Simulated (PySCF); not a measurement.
**HCN (hydrogen cyanide) at PBE/cc-pVTZ**

Aim: the vertical ionisation energy of HCN (hydrogen cyanide) at PBE/cc-pVTZ, from 2 runs. 

Program for the calculation: PySCF 2.14.0.

3 further runs of the same task are left out: 3 set aside as unsound or not needed.

**What was measured.**

From NIST CCCBDB, for the gas: vertical ionisation energy 13.61 eV; dipole moment 2.98 D.

The results are compared with them further down.

## Step 1: The system as given

HCN has 3 atoms, charge 0, and is taken as a singlet. As SMILES, `C#N`. Geometry: relaxed at PBE0-D4/def2-TZVP.

Bond lengths: C1–N2 1.146 Å, C1–H3 1.069 Å. Angles: N2–C1–H3 180.0°.

## Step 2: The energy at PBE/cc-pVTZ

Contents of input.py:

```python
from pyscf import gto, dft

mol = gto.M(
    atom='''
C   -0.005600  -0.024400  -0.005600
N    0.252000   1.061000   0.255200
H   -0.246400  -1.036600  -0.249500
''',
    basis='cc-pvtz',
    max_memory=1860,
    charge=0,
    verbose=3,
)

myscf = dft.RKS(mol, xc='pbe')
myscf.conv_tol = 1e-10
myscf.grids.level = 5
myscf.kernel()
if not myscf.converged:
    myscf = myscf.newton().run(myscf.mo_coeff, myscf.mo_occ)

energy = myscf.e_tot
print(f'total energy: {energy:.8f} hartree')
```

Launch:

```bash
OMP_NUM_THREADS=1 python input.py
```

Log:

```text
converged SCF energy = -93.3436802539157
total energy: -93.34368025 hartree
```

It took 5.1 s on 1 thread of Arm Neoverse V1, shared host; peak memory 0.34 GiB.

## Step 3: The doublet cation

Contents of input.py:

```python
from pyscf import gto, dft

mol = gto.Mole()
mol.atom = '''
C       -0.005600      -0.024400      -0.005600
N        0.252000       1.061000       0.255200
H       -0.246400      -1.036600      -0.249500
'''
mol.max_memory = 1860
mol.basis = 'cc-pvtz'
mol.charge = 1
mol.verbose = 3
mol.spin = 1
mol.build()

mf = dft.UKS(mol)
mf.xc = 'pbe'
mf.grids.level = 5
mf.conv_tol = 1e-10
mf.kernel()
if not mf.converged:
    mf = mf.newton().run(mf.mo_coeff, mf.mo_occ)

energy = mf.e_tot
print(f'total energy: {energy:.8f} hartree')
```

Launch:

```bash
OMP_NUM_THREADS=1 python input.py
```

Log:

```text
WARN: HOMO -0.381736896327642 >= LUMO -0.381736896327641

converged SCF energy = -92.8366782131134  <S^2> = 0.75187174  2S+1 = 2.0018709
total energy: -92.83667821 hartree
```

Wall time 13 s (1 thread of Arm Neoverse V1, shared host); peak memory 0.35 GiB.

## Step 4: Summary of results

At PBE/cc-pVTZ:

```
                                          quantity         value
                         singlet HCN: total energy  -93.34368 Eh
                        singlet HCN: dipole moment        2.88 D
                          singlet HCN: HOMO energy      -9.00 eV
                          singlet HCN: LUMO energy      -0.76 eV
                        singlet HCN: HOMO–LUMO gap       8.23 eV
                      doublet cation: total energy  -92.83668 Eh
doublet cation: HOMO energy (highest over α and β)     -18.88 eV
 doublet cation: LUMO energy (lowest over α and β)     -18.59 eV
                              doublet cation: ⟨S²⟩         0.752
vertical ionisation energy (to the doublet cation)     13.796 eV
```

What this shows: The vertical ionisation energy comes to 13.80 eV (1331 kJ/mol). The negative HOMO energy of the first species, 9.00 eV, lies 4.80 eV below that difference. The measured vertical value is 13.61 eV (NIST CCCBDB): this level is 0.19 eV (1.4 %) too high. At PBE/cc-pVTZ: The measured dipole moment is 2.98 D (NIST CCCBDB); the computed value is 0.10 D (3 %) too low.
